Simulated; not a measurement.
**HSF+ (doublet): one geometry, many settings**

What do other methods and options give for HSF+ (doublet) at this geometry, and how long do they take?

Method: the settings change from run to run; program: unnamed code, Gaussian basis.

26 further runs of the same task are left out: 13 for a known fault of the program, 7 that didn't finish, 6 set aside as unsound or not needed.

## (1) The system

The geometry is a PBE0/def2-TZVP stationary point (not a proven minimum) of the parent state, kept for this charge and spin.

3 atoms, charge 1, spin multiplicity 2.

Atoms are counted from 1 here; the program's logs count them from 0.

Bond lengths: F1–S2 1.616 Å, S2–H3 1.347 Å. Angles: F1–S2–H3 96.1°.

## (2) BCCD on UHF/6-31G*

Contents of in.yaml:

```yaml
crystal:
  periodic: [false, false, false]
  atoms:
    - {symbol: F, position_ang: [0.000000, 0.043080, 1.028580]}
    - {symbol: S, position_ang: [0.000000, -0.065184, -0.583802]}
    - {symbol: H, position_ang: [0.000000, 1.261654, -0.815305]}
basis:
  gaussian: {orbitals: "6-31G*"}
total_charge: 1
magnetization: {spin_polarized: true, initial_magnetization: 1}
correlation: {method: bccd, electrons: outside_noble_gas}
scf: {omitted_lower_state_checks: [cluster_reference]}
```

The run is started by

```console
dft run in.yaml --threads 1 --pin off --events-out ev --progress --plain --max-ram 2393MiB
```

Log:

```text
Functional definition: HF
  name "HF"
  cite "Fock, Z. Phys. 61, 126 (1930) doi:10.1007/BF01340294"
  parent pbe
  exchange = exact_x
  correlation = 0
these checks for a lower state are left out or cut short: cluster_reference
327 factors; integrals over basis functions are off by at most 8.9e-4 eV
mean field evaluation 1: about -13522.5651 eV, gradient 3.7e1 eV
mean field evaluation 2: about -13522.6002 eV, gradient 3.7e1 eV
mean field evaluation 4: about -13527.5788 eV, gradient 2.2e0 eV
mean field evaluation 8: about -13527.6432 eV, gradient 3.7e-1 eV
mean field evaluation 16: about -13527.6473 eV, gradient 2.4e-6 eV
mean field evaluation 32: about -13527.6473 eV, gradient 2.4e-6 eV
mean field -13527.64726893 eV, -497.1318677645 hartree, gradient 2.4e-6 eV, S^2 0.763267; 2 other end points of the search recorded, 0 dependent functions left out
6 core orbitals not correlated: weight in the atoms' cores, before any rotation towards them, 1.000 or more for the frozen orbitals, at most 0.000 for the correlated occupied ones
reference -13527.64726893 eV, -497.1318677645 hartree; 7, 6 occupied and 23, 24 virtual orbitals, 327 factors
second order -7.60469860 eV of doubles, -0.00000000 eV of singles
cycle   1  -7.75921490 eV  change   -1.5e-1 eV  update   9.1e-2
cycle   2  -8.03409191 eV  change   -2.7e-1 eV  update   3.6e-2
cycle   3  -8.13564300 eV  change   -1.0e-1 eV  update   2.4e-2
cycle   4  -8.12497635 eV  change    1.1e-2 eV  update   1.0e-2
cycle   5  -8.11617995 eV  change    8.8e-3 eV  update   5.4e-3
cycle   6  -8.11376985 eV  change    2.4e-3 eV  update   2.3e-3
cycle   7  -8.11258170 eV  change    1.2e-3 eV  update   6.0e-4
cycle   8  -8.11273957 eV  change   -1.6e-4 eV  update   2.3e-4
cycle   9  -8.11280005 eV  change   -6.0e-5 eV  update   7.8e-5
cycle  10  -8.11273361 eV  change    6.6e-5 eV  update   3.6e-5
cycle  11  -8.11274259 eV  change   -9.0e-6 eV  update   1.7e-5
cycle  12  -8.11274362 eV  change   -1.0e-6 eV  update   6.9e-6
Total energy: -13535.76001255 eV, -497.4300055935 hartree
Checks for a lower state left out: cluster_reference
```

Wall time 0.78 s (1 thread of Arm Neoverse V1, shared host).

From the report: ⟨S²⟩ of the determinant 0.763 (pure doublet: 0.75); correlation -8.1127 eV; largest double amplitude 0.05.

## (3) CCSD/6-31G*

in.yaml: that of step 2 with these lines changed.

```diff
@@ -10,3 +10,3 @@
 magnetization: {spin_polarized: true, initial_magnetization: 1}
-correlation: {method: bccd, electrons: outside_noble_gas}
-scf: {omitted_lower_state_checks: [cluster_reference]}
+hamiltonian: {xc: {name: PBE0}, pseudopotentials: {relativity: none}}
+correlation: {method: ccsd, electrons: outside_noble_gas}
```

Same command.

Log:

```text
Functional definition: PBE0
  name "PBE0"
  cite "Adamo & Barone, J. Chem. Phys. 110, 6158 (1999) doi:10.1063/1.478522"
  cite "Perdew, Burke & Ernzerhof, Phys. Rev. Lett. 77, 3865 (1996) doi:10.1103/PhysRevLett.77.3865"
  parent pbe
  parameter a = 0.25
  parameter kappa = 0.804
  parameter beta = 0.06672455060314922
  exchange = (1 - a)*pbe_x(kappa = kappa, mu = beta*pi^2/3) + a*exact_x
  correlation = pbe_c(beta = beta)
327 factors; integrals over basis functions are off by at most 8.9e-4 eV
mean field evaluation 1: about -13541.3703 eV, gradient 5.1e1 eV
mean field evaluation 2: about -13541.3764 eV, gradient 5.1e1 eV
mean field evaluation 4: about -13549.8429 eV, gradient 5.2e0 eV
mean field evaluation 8: about -13550.0025 eV, gradient 1.9e-1 eV
mean field evaluation 16: about -13550.0027 eV, gradient 4.9e-5 eV
mean field evaluation 32: about -13527.6317 eV, gradient 2.1e1 eV
mean field -13550.00268926 eV, -497.9534143087 hartree, gradient 3.3e-6 eV, S^2 0.754024; 2 other end points of the search recorded, 0 dependent functions left out
6 core orbitals not correlated: weight in the atoms' cores, before any rotation towards them, 1.000 or more for the frozen orbitals, at most 0.000 for the correlated occupied ones
reference -13527.18679482 eV, -497.1149456530 hartree; 7, 6 occupied and 23, 24 virtual orbitals, 327 factors
second order -8.18646934 eV of doubles, -0.29700457 eV of singles
cycle   1  -8.08222206 eV  change    3.8e-1 eV  update   1.1e-1
cycle   2  -8.41961311 eV  change   -3.4e-1 eV  update   4.8e-2
cycle   3  -8.50836892 eV  change   -8.9e-2 eV  update   1.1e-2
cycle   4  -8.50978231 eV  change   -1.4e-3 eV  update   2.7e-3
cycle   5  -8.51009754 eV  change   -3.2e-4 eV  update   1.1e-3
cycle   6  -8.51021001 eV  change   -1.1e-4 eV  update   4.7e-4
cycle   7  -8.51005582 eV  change    1.5e-4 eV  update   2.2e-4
cycle   8  -8.51012489 eV  change   -6.9e-5 eV  update   9.1e-5
cycle   9  -8.51016247 eV  change   -3.8e-5 eV  update   3.9e-5
cycle  10  -8.51015009 eV  change    1.2e-5 eV  update   1.6e-5
cycle  11  -8.51016029 eV  change   -1.0e-5 eV  update   7.3e-6
Total energy: -13535.69695511 eV, -497.4276882754 hartree
```

It took 1.8 s on 1 thread of Arm Neoverse V1, shared host.

From the report: ⟨S²⟩ of the determinant 0.754 (pure doublet: 0.75); correlation -8.5102 eV; T1 0.010; largest double amplitude 0.05. The orbitals are Kohn-Sham ones, so correlation energy and T1 don't compare with those on Hartree-Fock orbitals.

## (4) MP2 on UHF/6-31G*

in.yaml: that of step 3 with these lines changed.

```diff
@@ -10,3 +10,3 @@
 magnetization: {spin_polarized: true, initial_magnetization: 1}
-hamiltonian: {xc: {name: PBE0}, pseudopotentials: {relativity: none}}
-correlation: {method: ccsd, electrons: outside_noble_gas}
+correlation: {method: mp2, electrons: valence}
+scf: {lower_state_search: off}
```

Same command.

Log:

```text
Functional definition: HF
  name "HF"
  cite "Fock, Z. Phys. 61, 126 (1930) doi:10.1007/BF01340294"
  parent pbe
  exchange = exact_x
  correlation = 0
these checks for a lower state are left out or cut short: stability, starts, cluster_reference, orbital_swaps, neighbouring_geometries, increment
327 factors; integrals over basis functions are off by at most 8.9e-4 eV
mean field evaluation 1: about -13522.5651 eV, gradient 3.7e1 eV
mean field evaluation 2: about -13522.6002 eV, gradient 3.7e1 eV
mean field evaluation 4: about -13527.5788 eV, gradient 2.2e0 eV
mean field evaluation 8: about -13527.6432 eV, gradient 3.7e-1 eV
mean field evaluation 16: about -13527.6473 eV, gradient 2.4e-6 eV
mean field -13527.64726893 eV, -497.1318677645 hartree, gradient 2.4e-6 eV, S^2 0.763267; 0 other end points of the search recorded, 0 dependent functions left out
6 core orbitals not correlated: weight in the atoms' cores, before any rotation towards them, 1.000 or more for the frozen orbitals, at most 0.000 for the correlated occupied ones
reference -13527.64726893 eV, -497.1318677645 hartree; 7, 6 occupied and 23, 24 virtual orbitals, 327 factors
second order -7.60469860 eV of doubles, -0.00000000 eV of singles
Total energy: -13535.25196753 eV, -497.4113352833 hartree
Checks for a lower state left out: stability, starts, cluster_reference, orbital_swaps, neighbouring_geometries, increment
```

Run time: 0.18 s. Hardware: 1 thread of Arm Neoverse V1, shared host.

From the report: ⟨S²⟩ of the determinant 0.763 (pure doublet: 0.75).

## (5) BCCD on ROHF/cc-pVDZ

Contents of in.yaml:

```yaml
crystal:
  periodic: [false, false, false]
  atoms:
    - {symbol: F, position_ang: [0.000000, 0.043080, 1.028580]}
    - {symbol: S, position_ang: [0.000000, -0.065184, -0.583802]}
    - {symbol: H, position_ang: [0.000000, 1.261654, -0.815305]}
basis:
  gaussian: {orbitals: cc-pVDZ}
total_charge: 1
magnetization: {spin_polarized: false, initial_magnetization: 1}
correlation: {method: bccd, electrons: all}
```

Launched as before.

Log:

```text
Functional definition: HF
  name "HF"
  cite "Fock, Z. Phys. 61, 126 (1930) doi:10.1007/BF01340294"
  parent pbe
  exchange = exact_x
  correlation = 0
367 factors; integrals over basis functions are off by at most 7.9e-4 eV
mean field evaluation 1: about -13523.1632 eV, gradient 5.2e1 eV
mean field evaluation 2: about -13523.2211 eV, gradient 5.1e1 eV
mean field evaluation 4: about -13527.9517 eV, gradient 5.7e0 eV
mean field evaluation 8: about -13528.1403 eV, gradient 7.3e-1 eV
mean field evaluation 16: about -13528.1454 eV, gradient 1.6e-6 eV
mean field evaluation 32: about -13527.9042 eV, gradient 7.6e0 eV
mean field evaluation 64: about -13519.7209 eV, gradient 5.0e1 eV
mean field evaluation 96: about -13524.4599 eV, gradient 3.2e0 eV
mean field evaluation 128: about -13524.5387 eV, gradient 8.7e-3 eV
mean field -13528.14540647 eV, -497.1501739814 hartree, gradient 1.6e-6 eV, S^2 0.750000; 2 other end points of the search recorded, 0 dependent functions left out
reference -13528.14540647 eV, -497.1501739814 hartree; 13, 12 occupied and 24, 25 virtual orbitals, 367 factors
second order -8.59242345 eV of doubles, -0.08765919 eV of singles
cycle   1  -8.84695187 eV  change   -1.7e-1 eV  update   9.1e-2
cycle   2  -9.11452796 eV  change   -2.7e-1 eV  update   3.4e-2
cycle   3  -9.20721787 eV  change   -9.3e-2 eV  update   2.4e-2
cycle   4  -9.19898524 eV  change    8.2e-3 eV  update   1.1e-2
cycle   5  -9.18862326 eV  change    1.0e-2 eV  update   6.0e-3
cycle   6  -9.18608949 eV  change    2.5e-3 eV  update   2.4e-3
cycle   7  -9.18490533 eV  change    1.2e-3 eV  update   6.8e-4
cycle   8  -9.18501694 eV  change   -1.1e-4 eV  update   2.6e-4
cycle   9  -9.18507546 eV  change   -5.9e-5 eV  update   8.5e-5
cycle  10  -9.18501439 eV  change    6.1e-5 eV  update   3.4e-5
cycle  11  -9.18503070 eV  change   -1.6e-5 eV  update   1.6e-5
Total energy: -13537.33043717 eV, -497.4877176338 hartree
```

Run time: 1.6 s. Hardware: 1 thread of Arm Neoverse V1, shared host.

From the report: correlation -9.1850 eV; largest double amplitude 0.05.

## (6) CASSCF(3,8)/def2-mTZVP

in.yaml: that of step 5 with these lines changed.

```diff
@@ -7,5 +7,7 @@
 basis:
-  gaussian: {orbitals: cc-pVDZ}
+  gaussian: {orbitals: def2-mTZVP}
 total_charge: 1
 magnetization: {spin_polarized: false, initial_magnetization: 1}
-correlation: {method: bccd, electrons: all}
+hamiltonian: {pseudopotentials: {relativity: scalar}}
+correlation: {active_space: {window: {electrons: 3, orbitals: 8}}}
+output: {forces: true}
```

The command is unchanged.

Log:

```text
Functional definition: HF
  name "HF"
  cite "Fock, Z. Phys. 61, 126 (1930) doi:10.1007/BF01340294"
  parent pbe
  exchange = exact_x
  correlation = 0
378 factors; integrals over basis functions are off by at most 1.0e-3 eV
mean field evaluation 1: about -13552.3901 eV, gradient 5.7e1 eV
mean field evaluation 2: about -13552.3935 eV, gradient 5.7e1 eV
mean field evaluation 4: about -13557.5495 eV, gradient 7.1e0 eV
mean field evaluation 8: about -13557.7573 eV, gradient 7.3e-1 eV
mean field evaluation 16: about -13550.5359 eV, gradient 2.0e1 eV
mean field -13557.76261968 eV, -498.2385864917 hartree, gradient 2.3e-6 eV, S^2 0.750000; 2 other end points of the search recorded, 0 dependent functions left out
reference -13557.76261968 eV, -498.2385864917 hartree; 13, 12 occupied and 31, 32 virtual orbitals, 378 factors
state -13558.98094713 eV, -498.2833591996 hartree
the orbitals are reached from a further start. From the first start the search ends at -13558.81178921 eV, -498.2771427606 hartree
the calculation of the forces begins
Total energy: -13558.98094713 eV, -498.2833591996 hartree
Relativity: scalar
Atom 0 at     0.000000     0.043080     1.028580 Å, force    -0.000000    -0.193998    -3.353855 eV/Å
Atom 1 at     0.000000    -0.065184    -0.583802 Å, force     0.000000     0.145946     3.324327 eV/Å
Atom 2 at     0.000000     1.261654    -0.815305 Å, force    -0.000000     0.048051     0.029529 eV/Å
Dipole moment:    -0.000000     0.217832    -0.784753 e Å
```

Wall time 3.6 s (1 thread of Arm Neoverse V1, shared host).

From the report: 224 determinants; active occupations 1.95, 1.00, 0.02, 0.01, 0.01, 0.00, 0.00, 0.00.

## (7) All runs side by side

```tsv
level	correlated	functions	energy (eV)	time
BCCD on UHF/6-31G*	outside noble gas	36	-13535.7600	0.78 s
CCSD/6-31G* (on PBE0 orbitals)	outside noble gas	36	-13535.6970	1.8 s
MP2 on UHF/6-31G*	valence	36	-13535.2520	0.18 s
BCCD on ROHF/cc-pVDZ	all	37	-13537.3304	1.6 s
CASSCF(3,8)/def2-mTZVP (relativity set)		44	-13558.9809	3.6 s
```

## (8) Outcome

| quantity | value |
| --- | --- |
| runs | 5 |
| quickest | MP2 on UHF/6-31G*, 0.18 s |
| slowest | CASSCF(3,8)/def2-mTZVP (relativity set), 3.6 s |

In words: Total energies in different bases, with other cores or another treatment of relativity can't be set against each other. CASSCF(3,8)/def2-mTZVP (relativity set) took 20 times as long as MP2 on UHF/6-31G*; the jobs differ in more than the method.
